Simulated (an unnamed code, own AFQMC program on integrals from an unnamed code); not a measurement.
# C₂ (singlet): quantum Monte Carlo beside coupled cluster at distance C1–C2 = 4.136 Å, 6-31G, part 3 of 4

unnamed code, Gaussian basis, and an in-house AFQMC program on its integrals; all values are calculated; 6-31G, frozen cores.

## (19) Full CI (triplet)

Input file in.yaml:

```yaml
crystal:
  periodic: [false, false, false]
  atoms:
    - {symbol: C, position_ang: [0.000000, 0.000000, 0.000000]}
    - {symbol: C, position_ang: [0.000000, 0.000000, 4.136000]}
basis:
  gaussian: {orbitals: 6-31G}
magnetization: {spin_polarized: false, initial_magnetization: 2}
correlation: {method: fci, electrons: outside_noble_gas}
```

Command:

```
$ dft run in.yaml --threads 1 --pin off --events-out ev --progress --plain --max-ram 24576MiB --backend cuda --devices 0, --max-vram 18GiB
```

Standard output (excerpt; [...] marks lines left out):

```text
Functional definition: HF
  name "HF"
  cite "Fock, Z. Phys. 61, 126 (1930) doi:10.1007/BF01340294"
  parent pbe
[...]
388 factors; integrals over basis functions are off by at most 2.2e-8 eV
[...]
mean field -2048.10184995 eV, -75.2663547323 hartree, gradient 5.4e-9 eV, S^2 2.000000; 30 other end points of the search recorded, 0 dependent functions left out
[...]
unrestricted determinant -2049.70386285 eV, -75.3252276207 hartree, S^2 3.0021
2 core orbitals not correlated: weight in the atoms' cores, before any rotation towards them, 1.000 or more for the frozen orbitals, at most 0.000 for the correlated occupied ones
reference -2044.48227529 eV, -75.1333378169 hartree; 5, 3 occupied and 11, 13 virtual orbitals, 388 factors
state -2052.58700093 eV, -75.4311809907 hartree
Total energy: -2052.58700093 eV, -75.4311809907 hartree
```

Wall time 8.5 s (1 × NVIDIA H100 80GB HBM3 with 1 thread of AMD EPYC 7R13 (Zen 3), shared host); peak host memory 1.5 GiB.

From the report: 413,952 determinants, symmetry B3u.

## (20) CCSDT(Q) on UHF

Input file in.yaml:

```yaml
crystal:
  periodic: [false, false, false]
  atoms:
    - {symbol: C, position_ang: [0.000000, 0.000000, 0.000000]}
    - {symbol: C, position_ang: [0.000000, 0.000000, 4.136000]}
basis:
  gaussian: {orbitals: 6-31G}
magnetization: {spin_polarized: true, initial_magnetization: 0}
correlation: {method: ccsdt_q, electrons: outside_noble_gas}
```

The command is unchanged.

Standard output:

```text
Functional definition: HF
  name "HF"
  cite "Fock, Z. Phys. 61, 126 (1930) doi:10.1007/BF01340294"
  parent pbe
  exchange = exact_x
  correlation = 0
388 factors; integrals over basis functions are off by at most 2.2e-8 eV
mean field evaluation 1: about -2038.4683 eV, gradient 2.3e0 eV
mean field evaluation 2: about -2038.4680 eV, gradient 2.3e0 eV
mean field evaluation 4: about -2038.5237 eV, gradient 1.5e-1 eV
mean field evaluation 8: about -2038.5239 eV, gradient 1.1e-2 eV
mean field evaluation 16: about -2040.2014 eV, gradient 6.3e0 eV
mean field evaluation 32: about -2048.8617 eV, gradient 3.9e-1 eV
mean field evaluation 64: about -2048.8663 eV, gradient 3.5e-3 eV
mean field evaluation 96: about -2050.5405 eV, gradient 4.0e-6 eV
mean field evaluation 128: about -2050.5413 eV, gradient 1.0e-9 eV
mean field evaluation 160: about -2050.5413 eV, gradient 1.3e-4 eV
mean field evaluation 192: about -2050.5328 eV, gradient 2.6e-4 eV
mean field evaluation 224: about -2045.6356 eV, gradient 6.3e-1 eV
mean field evaluation 256: about -2048.8507 eV, gradient 2.6e-5 eV
mean field evaluation 288: about -2048.8652 eV, gradient 7.8e-2 eV
mean field evaluation 320: about -2050.5382 eV, gradient 8.3e-2 eV
mean field evaluation 352: about -2050.5325 eV, gradient 3.7e-1 eV
mean field evaluation 384: about -2044.4589 eV, gradient 2.8e-1 eV
mean field evaluation 416: about -2048.8455 eV, gradient 2.7e-6 eV
mean field evaluation 448: about -2050.5338 eV, gradient 1.3e-1 eV
mean field evaluation 480: about -2050.5333 eV, gradient 1.0e-1 eV
mean field evaluation 512: about -2048.8661 eV, gradient 1.5e-3 eV
mean field evaluation 544: about -2048.8455 eV, gradient 6.4e-4 eV
mean field evaluation 576: about -2048.8244 eV, gradient 1.6e0 eV
mean field evaluation 608: about -2048.8507 eV, gradient 7.7e-4 eV
mean field evaluation 640: about -2048.8631 eV, gradient 1.9e-1 eV
mean field evaluation 672: about -2048.8613 eV, gradient 1.1e-3 eV
mean field evaluation 704: about -2047.2905 eV, gradient 1.6e-3 eV
mean field evaluation 736: about -2047.2628 eV, gradient 1.2e-3 eV
mean field evaluation 768: about -2047.2446 eV, gradient 1.6e-3 eV
mean field evaluation 800: about -2045.6057 eV, gradient 1.9e0 eV
mean field evaluation 832: about -2044.3782 eV, gradient 2.3e0 eV
mean field evaluation 864: about -2044.1423 eV, gradient 1.4e-3 eV
mean field evaluation 896: about -2043.9956 eV, gradient 2.3e-2 eV
mean field evaluation 928: about -2042.9776 eV, gradient 9.3e-1 eV
mean field evaluation 960: about -2042.9083 eV, gradient 2.1e-4 eV
mean field evaluation 992: about -2050.3851 eV, gradient 3.3e0 eV
mean field evaluation 1024: about -2050.5355 eV, gradient 9.0e-3 eV
mean field evaluation 1056: about -2048.8442 eV, gradient 5.5e-2 eV
mean field evaluation 1088: about -2048.8496 eV, gradient 3.6e-1 eV
mean field evaluation 1120: about -2048.8585 eV, gradient 5.7e-4 eV
mean field evaluation 1152: about -2048.8585 eV, gradient 6.4e-3 eV
mean field evaluation 1184: about -2048.8046 eV, gradient 1.7e0 eV
mean field evaluation 1216: about -2048.8477 eV, gradient 1.9e-1 eV
mean field evaluation 1248: about -2047.2475 eV, gradient 1.2e-3 eV
mean field evaluation 1280: about -2048.8507 eV, gradient 1.6e-6 eV
mean field -2050.54132828 eV, -75.3560039075 hartree, gradient 1.0e-10 eV, S^2 2.004099; 34 other end points of the search recorded, 0 dependent functions left out
determinant -2050.54132828 eV, -75.3560039075 hartree, with singles and doubles -2052.55678065 eV, -75.4300704160 hartree
determinant -2050.54049963 eV, -75.3559734550 hartree, with singles and doubles -2052.55620159 eV, -75.4300491358 hartree
determinant -2050.53551881 eV, -75.3557904135 hartree, with singles and doubles -2052.55198192 eV, -75.4298940660 hartree
determinant -2050.53281577 eV, -75.3556910786 hartree, with singles and doubles -2052.54935349 eV, -75.4297974728 hartree
determinant -2050.52340840 eV, -75.3553453640 hartree, with singles and doubles -2052.53808824 eV, -75.4293834825 hartree
determinant -2048.86625193 eV, -75.2944459870 hartree, with singles and doubles -2052.36089384 eV, -75.4228717084 hartree
determinant -2048.86612825 eV, -75.2944414417 hartree, with singles and doubles -2052.35897000 eV, -75.4228010088 hartree
determinant -2048.86593801 eV, -75.2944344506 hartree, with singles and doubles -2052.36485263 eV, -75.4230171913 hartree
determinant -2048.86133732 eV, -75.2942653784 hartree, with singles and doubles -2052.35902751 eV, -75.4228031220 hartree
determinant -2048.85849841 eV, -75.2941610504 hartree, with singles and doubles -2052.35669803 eV, -75.4227175154 hartree
determinant -2048.85365827 eV, -75.2939831785 hartree, with singles and doubles -2052.31563547 eV, -75.4212084941 hartree
determinant -2048.85070021 eV, -75.2938744719 hartree, with singles and doubles -2052.31215050 eV, -75.4210804237 hartree
determinant -2048.84575259 eV, -75.2936926503 hartree, with singles and doubles -2052.30581133 eV, -75.4208474635 hartree
determinant -2048.84548877 eV, -75.2936829549 hartree, with singles and doubles -2052.30344802 eV, -75.4207606133 hartree
determinant -2047.29051274 eV, -75.2365386400 hartree, with singles and doubles -2050.58618833 eV, -75.3576524840 hartree
determinant -2047.26878551 eV, -75.2357401789 hartree, with singles and doubles -2050.63919718 eV, -75.3596005230 hartree
determinant -2047.26276843 eV, -75.2355190553 hartree, with singles and doubles -2050.63768727 eV, -75.3595450351 hartree
determinant -2047.24754893 eV, -75.2349597491 hartree, with singles and doubles -2050.63494876 eV, -75.3594443966 hartree
determinant -2047.24455296 eV, -75.2348496492 hartree, with singles and doubles -2050.61356280 eV, -75.3586584770 hartree
determinant -2045.63723608 eV, -75.1757818431 hartree, with singles and doubles -2049.07825166 eV, -75.3022368334 hartree
determinant -2050.54132828 eV, -75.3560039075 hartree, with singles and doubles -2052.55670120 eV, -75.4300674962 hartree
determinant -2050.54049963 eV, -75.3559734550 hartree, with singles and doubles -2052.55622856 eV, -75.4300501271 hartree
determinant -2050.53551881 eV, -75.3557904135 hartree, with singles and doubles -2052.55204730 eV, -75.4298964686 hartree
determinant -2050.53281577 eV, -75.3556910786 hartree, with singles and doubles -2052.54944885 eV, -75.4298009773 hartree
determinant -2050.52340840 eV, -75.3553453640 hartree, with singles and doubles -2052.53835944 eV, -75.4293934488 hartree
determinant -2048.86625193 eV, -75.2944459870 hartree, with singles and doubles -2052.25948862 eV, -75.4191451354 hartree
determinant -2048.86612825 eV, -75.2944414417 hartree, with singles and doubles -2052.25955679 eV, -75.4191476405 hartree
determinant -2048.86593801 eV, -75.2944344506 hartree, with singles and doubles -2052.25953070 eV, -75.4191466816 hartree
determinant -2048.86133732 eV, -75.2942653784 hartree, with singles and doubles -2052.24893392 eV, -75.4187572573 hartree
determinant -2048.85849841 eV, -75.2941610504 hartree, with singles and doubles -2052.24631013 eV, -75.4186608347 hartree
determinant -2048.85365827 eV, -75.2939831785 hartree, with singles and doubles -2052.25236003 eV, -75.4188831646 hartree
determinant -2048.85070021 eV, -75.2938744719 hartree, with singles and doubles -2052.24979637 eV, -75.4187889516 hartree
determinant -2048.84575259 eV, -75.2936926503 hartree, with singles and doubles -2052.24161148 eV, -75.4184881625 hartree
determinant -2048.84548877 eV, -75.2936829549 hartree, with singles and doubles -2052.24170383 eV, -75.4184915563 hartree
determinant -2038.52389365 eV, -74.9143713306 hartree, with singles and doubles -2047.96294407 eV, -75.2612500353 hartree
2 core orbitals not correlated: weight in the atoms' cores, before any rotation towards them, 1.000 or more for the frozen orbitals, at most 0.000 for the correlated occupied ones
[... 1 line left out ...]
second order -1.27513912 eV of doubles, -0.00000000 eV of singles
[... 325 lines left out ...]
the amplitudes didn't converge, or were refused; trying again from the screening CCSD amplitudes
[... 324 lines left out ...]
Error: not converged in 300 cycles: update norm 6.975e-6, energy change 4.432e-8 eV, smallest ratio of the change in the update to the step in singles and doubles: 1.0e-3
```

It took 27 s on 1 × NVIDIA H100 80GB HBM3 with 1 thread of AMD EPYC 7R13 (Zen 3), shared host; peak host memory 1.5 GiB.

The run did not converge; it gives no energy for the table.

(Part 3 of 4 ends here.)
